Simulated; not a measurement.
**Si2N (quartet): correlated methods under varied settings at a displaced geometry (v1)**

Aim: run Si2N (quartet) at one geometry under a spread of methods and options, and see what each costs and gives.

The runs use an electronic-structure code, Gaussian basis; the settings change from run to run.

40 further runs of the same task are left out: 6 for a known fault of the program, 15 that didn't finish, 19 set aside as unsound or not needed.

## Step 1: The geometry

The geometry is a PBE0/def2-TZVP stationary point (not a proven minimum) with its atoms shifted at random (size 0.040 Å).

3 atoms, charge 0, spin multiplicity 4.

Atoms are counted from 1 here; the program's logs count them from 0.

Bond lengths: Si1–N2 1.672 Å, N2–Si3 1.642 Å. Angles: Si1–N2–Si3 176.9°.

## Step 2: MP2 on ROHF/def2-SVP

Input file in.yaml:

```yaml
crystal:
  periodic: [false, false, false]
  atoms:
    - {symbol: Si, position_ang: [-0.015433, -0.009008, 1.661440]}
    - {symbol: N, position_ang: [-0.016266, -0.025151, -0.010813]}
    - {symbol: Si, position_ang: [0.031698, 0.034159, -1.650627]}
basis:
  gaussian: {orbitals: def2-SVP}
magnetization: {spin_polarized: false, initial_magnetization: 3}
correlation: {method: mp2, electrons: outside_noble_gas}
scf: {lower_state_search: off}
```

Run with:

```
$ dft run in.yaml --threads 1 --pin off --events-out ev --progress --plain --max-ram 2393MiB
```

The program printed:

```text
Functional definition: HF
  name "HF"
  cite "Fock, Z. Phys. 61, 126 (1930) doi:10.1007/BF01340294"
  parent pbe
  exchange = exact_x
  correlation = 0
these checks for a lower state are left out or cut short: stability, starts, cluster_reference, orbital_swaps, neighbouring_geometries, increment
472 factors; integrals over basis functions are off by at most 6.9e-4 eV
mean field evaluation 1: about -17192.1470 eV, gradient 2.8e1 eV
mean field evaluation 2: about -17192.1484 eV, gradient 2.8e1 eV
mean field evaluation 4: about -17194.3132 eV, gradient 2.8e0 eV
mean field evaluation 8: about -17194.3483 eV, gradient 5.2e-1 eV
mean field evaluation 16: about -17196.2721 eV, gradient 4.7e-3 eV
mean field -17196.27212214 eV, -631.9513444369 hartree, gradient 4.2e-6 eV, S^2 3.750000; 0 other end points of the search recorded, 0 dependent functions left out
11 core orbitals not correlated: weight in the atoms' cores, before any rotation towards them, 1.000 or more for the frozen orbitals, at most 0.000 for the correlated occupied ones
reference -17196.27212214 eV, -631.9513444369 hartree; 8, 5 occupied and 31, 34 virtual orbitals, 472 factors
second order -7.73682035 eV of doubles, -0.03191089 eV of singles
Total energy: -17204.04085338 eV, -632.2368400439 hartree
Checks for a lower state left out: stability, starts, cluster_reference, orbital_swaps, neighbouring_geometries, increment
```

Wall time 0.21 s (1 thread of Intel Xeon 6975P-C, shared host).

## Step 3: NEVPT4(SD)(7,5)/6-31G

in.yaml: that of step 2 with these lines changed.

```diff
@@ -7,5 +7,4 @@
 basis:
-  gaussian: {orbitals: def2-SVP}
+  gaussian: {orbitals: 6-31G}
 magnetization: {spin_polarized: false, initial_magnetization: 3}
-correlation: {method: mp2, electrons: outside_noble_gas}
-scf: {lower_state_search: off}
+correlation: {method: fic_nevpt4_sd, electrons: outside_noble_gas, active_space: {window: {electrons: 7, orbitals: 5}}}
```

Same command.

The program printed, cut to the lines that bear on the results:

```text
Functional definition: HF
  name "HF"
  cite "Fock, Z. Phys. 61, 126 (1930) doi:10.1007/BF01340294"
  parent pbe
[...]
412 factors; integrals over basis functions are off by at most 8.7e-5 eV
[...]
mean field -17199.86869445 eV, -632.0835160311 hartree, gradient 3.0e-6 eV, S^2 3.750000; 17 other end points of the search recorded, 0 dependent functions left out
reference -17199.86869445 eV, -632.0835160311 hartree; 19, 16 occupied and 16, 19 virtual orbitals, 412 factors
state -17199.87632857 eV, -632.0837965800 hartree
state -17199.87632857 eV, -632.0837965800 hartree; corrected -17205.26927450 eV, -632.2819836875 hartree
state -17199.16847814 eV, -632.0577835565 hartree
state -17199.16847814 eV, -632.0577835565 hartree; corrected -17203.46065703 eV, -632.2155182215 hartree
state -17199.87632857 eV, -632.0837965800 hartree; corrected -17205.26927450 eV, -632.2819836875 hartree
state -17199.16892598 eV, -632.0578000142 hartree
state -17199.16892598 eV, -632.0578000142 hartree; corrected -17203.46542385 eV, -632.2156933987 hartree
state -17199.87632857 eV, -632.0837965800 hartree; corrected -17205.26927450 eV, -632.2819836875 hartree
Total energy: -17205.26927450 eV, -632.2819836875 hartree
```

It took 9 s on 1 thread of Intel Xeon 6975P-C, shared host.

From the report: 6 determinants; active occupations 2.00, 2.00, 1.00, 1.00, 1.00.

## Step 4: BCCD(T)/cc-pVDZ

Input file in.yaml:

```yaml
crystal:
  periodic: [false, false, false]
  atoms:
    - {symbol: Si, position_ang: [-0.015433, -0.009008, 1.661440]}
    - {symbol: N, position_ang: [-0.016266, -0.025151, -0.010813]}
    - {symbol: Si, position_ang: [0.031698, 0.034159, -1.650627]}
basis:
  gaussian: {orbitals: cc-pVDZ}
magnetization: {spin_polarized: false, initial_magnetization: 3}
hamiltonian: {xc: {name: B3LYP}}
correlation: {method: bccd_t, electrons: outside_noble_gas}
```

Launched as before.

The program printed, cut to the lines that bear on the results:

```text
Functional definition: B3LYP
  name "B3LYP"
  cite "Stephens, Devlin, Chabalowski & Frisch, J. Phys. Chem. 98, 11623 (1994) doi:10.1021/j100096a001"
  cite "Becke, Phys. Rev. A 38, 3098 (1988) doi:10.1103/PhysRevA.38.3098"
  cite "Lee, Yang & Parr, Phys. Rev. B 37, 785 (1988) doi:10.1103/PhysRevB.37.785"
  cite "Vosko, Wilk & Nusair, Can. J. Phys. 58, 1200 (1980) doi:10.1139/p80-159"
[...]
506 factors; integrals over basis functions are off by at most 6.5e-4 eV
[...]
mean field -17241.32329882 eV, -633.6069446430 hartree, gradient 1.5e-6 eV, S^2 3.750000; 8 other end points of the search recorded, 0 dependent functions left out
[...]
11 core orbitals not correlated: weight in the atoms' cores, before any rotation towards them, 1.000 or more for the frozen orbitals, at most 0.000 for the correlated occupied ones
reference -17200.74095925 eV, -632.1155711714 hartree; 8, 5 occupied and 31, 34 virtual orbitals, 506 factors
second order -10.02540318 eV of doubles, -0.59293686 eV of singles
cycle   1  -9.30760762 eV  change     1.1e0 eV  update   1.7e-1
[...]
cycle  19  -10.06194066 eV  change   -3.7e-7 eV  update   1.3e-5
perturbative correction -0.56916864 eV, -0.0209165617 hartree
WARN: the results are in doubt because among natural orbitals full CI differs from the method by -0.093 eV
Total energy: -17211.37206854 eV, -632.5062572320 hartree
In doubt: among natural orbitals full CI differs from the method by -0.093 eV
```

Wall time 7.5 s (1 thread of Intel Xeon 6975P-C, shared host).

From the report: correlation -10.6311 eV; largest double amplitude 0.10. The program marks this result as in doubt; its last lines say why.

## Step 5: HF/cc-pVDZ

Input file in.yaml:

```yaml
crystal:
  periodic: [false, false, false]
  atoms:
    - {symbol: Si, position_ang: [-0.015433, -0.009008, 1.661440]}
    - {symbol: N, position_ang: [-0.016266, -0.025151, -0.010813]}
    - {symbol: Si, position_ang: [0.031698, 0.034159, -1.650627]}
basis:
  gaussian: {orbitals: cc-pVDZ, point_charges: [{charge: 1.00, position_ang: [4.550, 0.636, 0.417]}]}
magnetization: {spin_polarized: false, initial_magnetization: 3}
hamiltonian: {xc: hf, pseudopotentials: {relativity: scalar}}
output: {orbitals: {seedname: orbitals}}
```

Launched as before.

The program printed, cut to the lines that bear on the results:

```text
Functional definition: HF
  name "HF"
  cite "Fock, Z. Phys. 61, 126 (1930) doi:10.1007/BF01340294"
  parent pbe
[...]
506 factors; integrals over basis functions are off by at most 6.5e-4 eV
[...]
mean field -17232.90945718 eV, -633.2977416657 hartree, gradient 7.9e-5 eV, S^2 3.750000; 3 other end points of the search recorded, 0 dependent functions left out
reference -17232.90945718 eV, -633.2977416657 hartree; 19, 16 occupied and 31, 34 virtual orbitals, 506 factors
Total energy: -17232.90945718 eV, -633.2977416657 hartree
Relativity: scalar
```

It took 1.5 s on 1 thread of Intel Xeon 6975P-C, shared host.

## Step 6: BCCD(T) on UHF/cc-pVDZ

Input file in.yaml:

```yaml
crystal:
  periodic: [false, false, false]
  atoms:
    - {symbol: Si, position_ang: [-0.015433, -0.009008, 1.661440]}
    - {symbol: N, position_ang: [-0.016266, -0.025151, -0.010813]}
    - {symbol: Si, position_ang: [0.031698, 0.034159, -1.650627]}
basis:
  gaussian: {orbitals: cc-pVDZ}
magnetization: {spin_polarized: true, initial_magnetization: 3}
hamiltonian: {pseudopotentials: {relativity: scalar}}
correlation: {method: bccd_t, electrons: valence}
scf: {lower_state_search: light}
```

The command is unchanged.

The program printed, cut to the lines that bear on the results:

```text
Functional definition: HF
  name "HF"
  cite "Fock, Z. Phys. 61, 126 (1930) doi:10.1007/BF01340294"
  parent pbe
[...]
506 factors; integrals over basis functions are off by at most 6.5e-4 eV
[...]
mean field -17232.94010799 eV, -633.2988680622 hartree, gradient 2.1e-6 eV, S^2 3.947557; 37 other end points of the search recorded, 0 dependent functions left out
determinant -17232.94010799 eV, -633.2988680622 hartree, with singles and doubles -17241.22262657 eV, -633.6032450062 hartree
determinant -17232.82480886 eV, -633.2946308973 hartree, with singles and doubles -17241.13551231 eV, -633.6000436158 hartree
determinant -17232.24082270 eV, -633.2731698019 hartree, with singles and doubles -17239.96707271 eV, -633.5571042528 hartree
determinant -17232.24080613 eV, -633.2731691928 hartree, with singles and doubles -17239.96702709 eV, -633.5571025761 hartree
[...]
determinant -17232.94010799 eV, -633.2988680622 hartree, with singles and doubles -17241.24128358 eV, -633.6039306386 hartree
determinant -17232.82480886 eV, -633.2946308973 hartree, with singles and doubles -17241.15937919 eV, -633.6009207078 hartree
determinant -17231.77818051 eV, -633.2561680149 hartree, with singles and doubles -17241.11331557 eV, -633.5992279007 hartree
11 core orbitals not correlated: weight in the atoms' cores, before any rotation towards them, 1.000 or more for the frozen orbitals, at most 0.000 for the correlated occupied ones
reference -17232.94010799 eV, -633.2988680622 hartree; 8, 5 occupied and 31, 34 virtual orbitals, 506 factors
second order -7.58979002 eV of doubles, -0.00000000 eV of singles
cycle   1  -8.22529969 eV  change    7.6e-2 eV  update   3.5e-2
[...]
cycle  16  -8.24681617 eV  change    1.0e-5 eV  update   7.4e-6
perturbative correction -0.57143779 eV, -0.0209999514 hartree
Total energy: -17241.75836195 eV, -633.6229329181 hartree
Relativity: scalar
```

It took 26 s on 1 thread of Intel Xeon 6975P-C, shared host.

From the report: ⟨S²⟩ of the determinant 3.948 (pure quartet: 3.75); correlation -8.8183 eV; largest double amplitude 0.10.

## Step 7: CCSD(T) on UHF/cc-pVDZ

in.yaml: that of step 6 with these lines changed.

```diff
@@ -9,4 +9,3 @@
 magnetization: {spin_polarized: true, initial_magnetization: 3}
-hamiltonian: {pseudopotentials: {relativity: scalar}}
-correlation: {method: bccd_t, electrons: valence}
-scf: {lower_state_search: light}
+correlation: {method: ccsd_t, electrons: valence}
+accuracy: high
```

Same command.

The program printed, cut to the lines that bear on the results:

```text
Functional definition: HF
  name "HF"
  cite "Fock, Z. Phys. 61, 126 (1930) doi:10.1007/BF01340294"
  parent pbe
[...]
1006 factors; integrals over basis functions are off by at most 3.3e-9 eV
[...]
mean field -17202.67328529 eV, -632.1865828437 hartree, gradient 2.7e-8 eV, S^2 3.946132; 36 other end points of the search recorded, 0 dependent functions left out
determinant -17202.67328529 eV, -632.1865828437 hartree, with singles and doubles -17210.94562158 eV, -632.4905855952 hartree
determinant -17202.55714019 eV, -632.1823145898 hartree, with singles and doubles -17210.85768372 eV, -632.4873539382 hartree
determinant -17201.94420305 eV, -632.1597895655 hartree, with singles and doubles -17209.66710023 eV, -632.4436008023 hartree
determinant -17201.94419264 eV, -632.1597891831 hartree, with singles and doubles -17209.66707039 eV, -632.4435997055 hartree
[...]
determinant -17202.67328529 eV, -632.1865828437 hartree, with singles and doubles -17210.96377755 eV, -632.4912528148 hartree
determinant -17202.55714019 eV, -632.1823145898 hartree, with singles and doubles -17210.88091469 eV, -632.4882076608 hartree
determinant -17201.49716328 eV, -632.1433611569 hartree, with singles and doubles -17210.83030023 eV, -632.4863476135 hartree
11 core orbitals not correlated: weight in the atoms' cores, before any rotation towards them, 1.000 or more for the frozen orbitals, at most 0.000 for the correlated occupied ones
reference -17202.67328529 eV, -632.1865828437 hartree; 8, 5 occupied and 31, 34 virtual orbitals, 1006 factors
second order -7.58233048 eV of doubles, -0.00000000 eV of singles
cycle   1  -8.29049349 eV  change   -1.2e-6 eV  update   4.9e-6
[...]
cycle  20  -8.29049167 eV  change  -3.9e-11 eV  update  6.8e-10
perturbative correction -0.47514491 eV, -0.0174612532 hartree
Total energy: -17211.43892187 eV, -632.5087140463 hartree
```

It took 42 s on 1 thread of Intel Xeon 6975P-C, shared host.

From the report: ⟨S²⟩ of the determinant 3.946 (pure quartet: 3.75); correlation -8.7656 eV; T1 0.053; largest double amplitude 0.08.

## Step 8: The runs in one table

 † marks a result that the program doubts.

| level | correlated | functions | energy (eV) | time |
| --- | --- | --- | --- | --- |
| MP2 on ROHF/def2-SVP | outside noble gas | 50 | -17204.0409 | 0.21 s |
| NEVPT4(SD)(7,5)/6-31G | outside noble gas | 35 | -17205.2693 | 9 s |
| BCCD(T)/cc-pVDZ (on B3LYP orbitals) † | outside noble gas | 50 | -17211.3721 | 7.5 s |
| HF/cc-pVDZ (beside a point charge, relativity set) |  | 50 | -17232.9095 | 1.5 s |
| BCCD(T) on UHF/cc-pVDZ (relativity set) | valence | 50 | -17241.7584 | 26 s |
| CCSD(T) on UHF/cc-pVDZ | valence | 50 | -17211.4389 | 42 s |

## Step 9: Results

| quantity | value |
| --- | --- |
| runs | 6 |
| quickest | MP2 on ROHF/def2-SVP, 0.21 s |
| slowest | CCSD(T) on UHF/cc-pVDZ, 42 s |

**Reading.** Total energies in different bases, with other cores or another treatment of relativity can't be set against each other. CCSD(T) on UHF/cc-pVDZ took 200 times as long as MP2 on ROHF/def2-SVP; the jobs differ in more than the method.
